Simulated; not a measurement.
# Property card for Ca

Ca:
```yaml
crystal:
  lattice:
    - [0.00000, 2.66798, 2.66798]
    - [2.66798, 0.00000, 2.66798]
    - [2.66798, 2.66798, 0.00000]
  atoms:
    - { symbol: Ca, position: [0.00000, 0.00000, 0.00000] }
```

Space group Fm-3m (No. 225), fcc (Cu type); conventional cell a = b = c = 5.336 Å, α = β = γ = 90.00°.

Method: DFT-LDA with PAW potentials. Geometry: relaxed at this level of theory. Other levels are named where they apply.

Cell and energy:

Volume per atom: 37.98 Å³
Density: 1.75 g/cm³

Electronic structure:

Electronic character: metallic (no gap)
Density of states at the Fermi level: 1.4 states/eV per atom (mean over ±0.08 eV)

Measured values beside these (the calculation is for a static lattice, so differences also hold thermal and zero-point effects unless the basis says static lattice):

| quantity | measured | LDA | basis and source |
|---|---|---|---|
| a (Å) | 5.553 | 5.336 | static lattice; 0 K; as given in Gábor I. Csonka, John P. Perdew, Adrienn Ruzsinszky et al., Physical Review B (2009), arXiv:0903.4037 |

Symmetry was held in the LDA relaxation.

Potentials: the earlier of the program's two PAW sets. The files were generated under PBE; for other functionals the program regenerates the frozen cores, and for LDA and PBEsol the local potential too.
